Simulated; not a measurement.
# BSiN (triplet): one geometry, many settings

What do other methods and options give for BSiN (triplet) at this geometry, and how long do they take?

Method: the settings change from run to run; program: unnamed code, Gaussian basis.

31 further runs of the same task are left out: 6 for a known fault of the program, 11 that didn't finish, 14 set aside as unsound or not needed. Runs told in other sessions of the task aren't counted.

## (1) What is computed

The geometry is a PBE0/def2-TZVP stationary point (not a proven minimum).

3 atoms, charge 0, spin multiplicity 3.

Atoms are counted from 1 here; the program's logs count them from 0.

Bond lengths: B1–N2 1.274 Å, N2–Si3 1.674 Å. Angles: B1–N2–Si3 180.0°.

## (2) CCSD/cc-pVDZ

in.yaml

```yaml
crystal:
  periodic: [false, false, false]
  atoms:
    - {symbol: B, position_ang: [0.000000, 0.000000, -1.407767]}
    - {symbol: N, position_ang: [0.000000, 0.000000, -0.133267]}
    - {symbol: Si, position_ang: [0.000000, 0.000000, 1.541033]}
basis:
  gaussian: {orbitals: cc-pVDZ}
magnetization: {spin_polarized: false, initial_magnetization: 2}
hamiltonian: {xc: {name: B3LYP}}
correlation: {method: ccsd, electrons: all, diis_vectors: 4}
accuracy: high
```

Run with:

```bash
dft run in.yaml --threads 1 --pin off --events-out ev --progress --plain --max-ram 2393MiB
```

What it wrote, shortened:

```text
Functional definition: B3LYP
  name "B3LYP"
  cite "Stephens, Devlin, Chabalowski & Frisch, J. Phys. Chem. 98, 11623 (1994) doi:10.1021/j100096a001"
  cite "Becke, Phys. Rev. A 38, 3098 (1988) doi:10.1103/PhysRevA.38.3098"
  cite "Lee, Yang & Parr, Phys. Rev. B 37, 785 (1988) doi:10.1103/PhysRevB.37.785"
  cite "Vosko, Wilk & Nusair, Can. J. Phys. 58, 1200 (1980) doi:10.1139/p80-159"
[...]
924 factors; integrals over basis functions are off by at most 3.5e-9 eV
[...]
mean field -10040.86906941 eV, -368.9951323553 hartree, gradient 3.7e-8 eV, S^2 2.000000; 3 other end points of the search recorded, 0 dependent functions left out
[...]
reference -10012.66586206 eV, -367.9586836021 hartree; 14, 12 occupied and 32, 34 virtual orbitals, 924 factors
second order -8.32664663 eV of doubles, -0.48780688 eV of singles
cycle   1  -8.42563331 eV  change    3.9e-1 eV  update   1.1e-1
[...]
cycle  27  -8.89270607 eV  change    2.3e-9 eV  update   2.2e-9
Total energy: -10021.55856814 eV, -368.2854845226 hartree
```

Wall time 14 s (1 thread of Intel Xeon Platinum 8259CL at 2.50GHz, shared host).

From the report: correlation -8.8927 eV; T1 0.019; largest double amplitude 0.08. The orbitals are Kohn-Sham ones, so correlation energy and T1 don't compare with those on Hartree-Fock orbitals.

## (3) CCSD on ROHF/6-31G

in.yaml

```yaml
crystal:
  periodic: [false, false, false]
  atoms:
    - {symbol: B, position_ang: [0.000000, 0.000000, -1.407767]}
    - {symbol: N, position_ang: [0.000000, 0.000000, -0.133267]}
    - {symbol: Si, position_ang: [0.000000, 0.000000, 1.541033]}
basis:
  gaussian: {orbitals: 6-31G, fitting: {mean_field: def2-universal-jkfit}}
magnetization: {spin_polarized: false, initial_magnetization: 2}
correlation: {method: ccsd, electrons: outside_noble_gas}
scf: {lower_state_search: light}
```

Launched as before.

What it wrote, shortened:

```text
Functional definition: HF
  name "HF"
  cite "Fock, Z. Phys. 61, 126 (1930) doi:10.1007/BF01340294"
  parent pbe
[...]
280 factors; integrals over basis functions are off by at most 2.7e-3 eV
[...]
mean field -10011.37788687 eV, -367.9113513868 hartree, gradient 8.9e-7 eV, S^2 2.000000; 6 other end points of the search recorded, 0 dependent functions left out
[...]
determinant -10011.37788687 eV, -367.9113513868 hartree, with singles and doubles -10016.75314286 eV, -368.1088884010 hartree
determinant -10008.64877223 eV, -367.8110582735 hartree, with singles and doubles -10013.28054493 eV, -367.9812727809 hartree
determinant -10008.39054456 eV, -367.8015685819 hartree, with singles and doubles -10013.04963981 eV, -367.9727871740 hartree
7 core orbitals not correlated: weight in the atoms' cores, before any rotation towards them, 1.000 or more for the frozen orbitals, at most 0.000 for the correlated occupied ones
reference -10011.37788687 eV, -367.9113513868 hartree; 7, 5 occupied and 17, 19 virtual orbitals, 280 factors
second order -4.85249035 eV of doubles, -0.07050195 eV of singles
cycle   1  -5.37549020 eV  change   -2.3e-4 eV  update   2.2e-3
[...]
cycle   9  -5.37620497 eV  change    4.4e-6 eV  update   3.4e-6
Total energy: -10016.75409184 eV, -368.1089232755 hartree
```

Run time: 3.1 s. Hardware: 1 thread of Intel Xeon Platinum 8259CL at 2.50GHz, shared host.

From the report: correlation -5.3762 eV; T1 0.039; largest double amplitude 0.08.

## (4) BCCD(T)/cc-pVDZ

in.yaml

```yaml
crystal:
  periodic: [false, false, false]
  atoms:
    - {symbol: B, position_ang: [0.000000, 0.000000, -1.407767]}
    - {symbol: N, position_ang: [0.000000, 0.000000, -0.133267]}
    - {symbol: Si, position_ang: [0.000000, 0.000000, 1.541033]}
basis:
  gaussian: {orbitals: cc-pVDZ, fitting: {mean_field: def2-universal-jkfit}}
magnetization: {spin_polarized: true, initial_magnetization: 2}
hamiltonian: {xc: {name: B3LYP}}
correlation: {method: bccd_t, electrons: valence}
scf: {lower_state_search: off}
output: {forces: true}
```

Launched as before.

What it wrote, shortened:

```text
Functional definition: B3LYP
  name "B3LYP"
  cite "Stephens, Devlin, Chabalowski & Frisch, J. Phys. Chem. 98, 11623 (1994) doi:10.1021/j100096a001"
  cite "Becke, Phys. Rev. A 38, 3098 (1988) doi:10.1103/PhysRevA.38.3098"
  cite "Lee, Yang & Parr, Phys. Rev. B 37, 785 (1988) doi:10.1103/PhysRevB.37.785"
  cite "Vosko, Wilk & Nusair, Can. J. Phys. 58, 1200 (1980) doi:10.1139/p80-159"
[...]
280 factors; integrals over basis functions are off by at most 3.8e-2 eV
[...]
mean field -10040.94583024 eV, -368.9979532639 hartree, gradient 4.5e-6 eV, S^2 2.019896; 0 other end points of the search recorded, 0 dependent functions left out
7 core orbitals not correlated: weight in the atoms' cores, before any rotation towards them, 1.000 or more for the frozen orbitals, at most 0.000 for the correlated occupied ones
reference -10012.91415734 eV, -367.9678082851 hartree; 7, 5 occupied and 32, 34 virtual orbitals, 280 factors
second order -7.88467768 eV of doubles, -0.31585526 eV of singles
cycle   1  -7.91069067 eV  change    2.9e-1 eV  update   1.0e-1
[...]
cycle  16  -8.32065827 eV  change    4.8e-7 eV  update   1.1e-6
perturbative correction -0.38733296 eV, -0.0142342238 hartree
[...]
Total energy: -10021.62214856 eV, -368.2878210602 hartree
Atom 0 at     0.000000     0.000000    -1.407767 Å, force     0.000000     0.000000    -1.515020 eV/Å
Atom 1 at     0.000000     0.000000    -0.133267 Å, force     0.000000    -0.000000    -0.101531 eV/Å
Atom 2 at     0.000000     0.000000     1.541033 Å, force    -0.000000     0.000000     1.616551 eV/Å
Dipole moment:    -0.000000     0.000000    -0.135664 e Å
Checks for a lower state left out: starts, cluster_reference, orbital_swaps, neighbouring_geometries, increment
```

It took 7 s on 1 thread of Intel Xeon Platinum 8259CL at 2.50GHz, shared host.

From the report: ⟨S²⟩ of the determinant 2.020 (pure triplet: 2.00); correlation -8.7080 eV; largest double amplitude 0.08.

## (5) CCSD on ROHF/6-31G

in.yaml

```yaml
crystal:
  periodic: [false, false, false]
  atoms:
    - {symbol: B, position_ang: [0.000000, 0.000000, -1.407767]}
    - {symbol: N, position_ang: [0.000000, 0.000000, -0.133267]}
    - {symbol: Si, position_ang: [0.000000, 0.000000, 1.541033]}
basis:
  gaussian: {orbitals: 6-31G}
magnetization: {spin_polarized: false, initial_magnetization: 2}
hamiltonian: {pseudopotentials: {relativity: none}}
correlation: {method: ccsd, electrons: valence}
output: {forces: true}
```

Same command.

What it wrote, shortened:

```text
Functional definition: HF
  name "HF"
  cite "Fock, Z. Phys. 61, 126 (1930) doi:10.1007/BF01340294"
  parent pbe
[...]
398 factors; integrals over basis functions are off by at most 1.1e-4 eV
[...]
mean field -10011.37868188 eV, -367.9113806030 hartree, gradient 2.2e-6 eV, S^2 2.000000; 6 other end points of the search recorded, 0 dependent functions left out
[...]
determinant -10011.37868188 eV, -367.9113806030 hartree, with singles and doubles -10016.75387078 eV, -368.1089151514 hartree
determinant -10008.64946647 eV, -367.8110837866 hartree, with singles and doubles -10013.28119607 eV, -367.9812967099 hartree
determinant -10008.39131525 eV, -367.8015969041 hartree, with singles and doubles -10013.05036069 eV, -367.9728136661 hartree
7 core orbitals not correlated: weight in the atoms' cores, before any rotation towards them, 1.000 or more for the frozen orbitals, at most 0.000 for the correlated occupied ones
reference -10011.37868188 eV, -367.9113806030 hartree; 7, 5 occupied and 17, 19 virtual orbitals, 398 factors
second order -4.85245924 eV of doubles, -0.07048085 eV of singles
cycle   1  -5.37542271 eV  change   -2.3e-4 eV  update   2.2e-3
[...]
cycle  10  -5.37613839 eV  change   -1.5e-6 eV  update   1.2e-6
[...]
Total energy: -10016.75482027 eV, -368.1089500447 hartree
Atom 0 at     0.000000     0.000000    -1.407767 Å, force    -0.000000     0.000000    -1.473383 eV/Å
Atom 1 at     0.000000     0.000000    -0.133267 Å, force     0.000000    -0.000000    -1.219355 eV/Å
Atom 2 at     0.000000     0.000000     1.541033 Å, force    -0.000000    -0.000000     2.692739 eV/Å
Dipole moment:    -0.000000     0.000000    -0.175112 e Å
```

It took 3.6 s on 1 thread of Intel Xeon Platinum 8259CL at 2.50GHz, shared host.

From the report: correlation -5.3761 eV; T1 0.039; largest double amplitude 0.08.

## (6) MRCISD+Q(6,4)/6-31G

in.yaml: that of step 5 with these lines changed.

```diff
@@ -9,4 +9,3 @@
 magnetization: {spin_polarized: false, initial_magnetization: 2}
-hamiltonian: {pseudopotentials: {relativity: none}}
-correlation: {method: ccsd, electrons: valence}
-output: {forces: true}
+correlation: {method: fic_mrcisd_q, electrons: outside_noble_gas, active_space: {window: {electrons: 6, orbitals: 4}}}
+accuracy: high
```

Same command.

What it wrote, shortened:

```text
Functional definition: HF
  name "HF"
  cite "Fock, Z. Phys. 61, 126 (1930) doi:10.1007/BF01340294"
  parent pbe
[...]
695 factors; integrals over basis functions are off by at most 3.4e-9 eV
[...]
mean field -10011.37883417 eV, -367.9113861993 hartree, gradient 4.3e-8 eV, S^2 2.000000; 6 other end points of the search recorded, 0 dependent functions left out
reference -10011.37883417 eV, -367.9113861993 hartree; 14, 12 occupied and 17, 19 virtual orbitals, 695 factors
state -10011.38105623 eV, -367.9114678585 hartree
contracted CI cycle   1: correlation 0.00000000 eV, 0.0000000000 hartree, residual 1.79e1 eV
contracted CI cycle   2: correlation -4.46970650 eV, -0.1642586841 hartree, residual 3.82e0 eV
contracted CI cycle   3: correlation -4.83936809 eV, -0.1778434972 hartree, residual 1.44e0 eV
[...]
contracted CI cycle   9: correlation -4.89037022 eV, -0.1797177908 hartree, residual 2.77e-3 eV
contracted CI cycle  10: correlation -4.89037039 eV, -0.1797177970 hartree, residual 1.11e-3 eV
contracted CI cycle  11: correlation -4.89037042 eV, -0.1797177980 hartree, residual 4.18e-4 eV
contracted CI cycle  12: correlation -4.89037042 eV, -0.1797177982 hartree, residual 1.59e-4 eV
contracted CI cycle  13: correlation -4.89037042 eV, -0.1797177982 hartree, residual 6.32e-5 eV
contracted CI cycle  14: correlation -4.89037042 eV, -0.1797177982 hartree, residual 2.39e-5 eV
contracted CI cycle  15: correlation -4.89037042 eV, -0.1797177982 hartree, residual 8.37e-6 eV
contracted CI cycle  16: correlation -4.89037042 eV, -0.1797177982 hartree, residual 3.18e-6 eV
contracted CI cycle  17: correlation -4.89037042 eV, -0.1797177982 hartree, residual 1.20e-6 eV
state -10011.38105623 eV, -367.9114678585 hartree; corrected -10016.82235794 eV, -368.1114320084 hartree
Total energy: -10016.82235794 eV, -368.1114320084 hartree
```

Wall time 7.5 s (1 thread of Intel Xeon Platinum 8259CL at 2.50GHz, shared host).

From the report: 8 determinants; active occupations 2.00, 2.00, 1.00, 1.00.

## (7) The runs in one table

Where basis and cores are those of an earlier UCCSDT(Q)/cc-pVDZ run (-10021.7627 eV), and the records show the same count of frozen orbitals and kind of state, the miss against it is given; a blank cell means that this couldn't be shown.

```
                              level         correlated  functions  energy (eV)  from UCCSDT(Q) (meV)   time
   CCSD/cc-pVDZ (on B3LYP orbitals)                all         46  -10021.5586                         14 s
                 CCSD on ROHF/6-31G  outside noble gas         31  -10016.7541                        3.1 s
BCCD(T)/cc-pVDZ (on B3LYP orbitals)            valence         46  -10021.6221                 140.6    7 s
                 CCSD on ROHF/6-31G            valence         31  -10016.7548                        3.6 s
                MRCISD+Q(6,4)/6-31G  outside noble gas         31  -10016.8224                        7.5 s
```

## (8) Outcome

```
quantity                                   value
    runs                                       5
quickest               CCSD on ROHF/6-31G, 3.1 s
 slowest  CCSD/cc-pVDZ (on B3LYP orbitals), 14 s
```

In words: Total energies in different bases, with other cores or another treatment of relativity can't be set against each other. CCSD/cc-pVDZ (on B3LYP orbitals) took 4 times as long as CCSD on ROHF/6-31G; the jobs differ in more than the method. Cores frozen from Kohn-Sham orbitals shift the total energy.
